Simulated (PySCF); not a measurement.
Molecule: SMILES N, H₃N.

Mapped SMILES: `[NH3:1]`; H(Xn) means a hydrogen on atom n.

Spin–spin couplings on one PBE0-D3(BJ)/def2-SVP geometry, PySCF 2.14.0 with density-fitted response routines, gas phase, non-relativistic, equivalent pairs averaged; isotopes ¹H; basis pcJ-1.

Reference values (Hz): ²J(H(N1),H(N1)) = -10.0 (measured; Green and Yates, arXiv:1403.0524 (values compiled by Lantto, Vaara, Helgaker 2002)).

**Question.** How do the couplings (Hz) change with the functional? Times are CPU seconds on shared hosts with different chips, so compare them loosely.

**Answer.** 
```tsv
functional	functions	²J(H(N1),H(N1))	abs. error	core-s
HF	57	-26.5	16.5	0.17
LDA	57	-6.8	3.2	0.46
PBE	57	-9.5	0.5	0.67
KT2	57	-15.0	5.0	0.69
B3LYP	57	-11.6	1.6	0.7
PBE0	57	-11.8	1.8	0.56
B97-2	57	-10.8	0.8	0.56
BHandHLYP	57	-15.2	5.2	0.8
CAM-B3LYP	57	-11.8	1.8	0.9
```

Errors compare magnitudes, without vibrational corrections. Closest: PBE; furthest: HF.

Hardware used for the timed runs behind this: one thread of Arm Neoverse V2 (where recorded). Some machines were shared with other jobs.
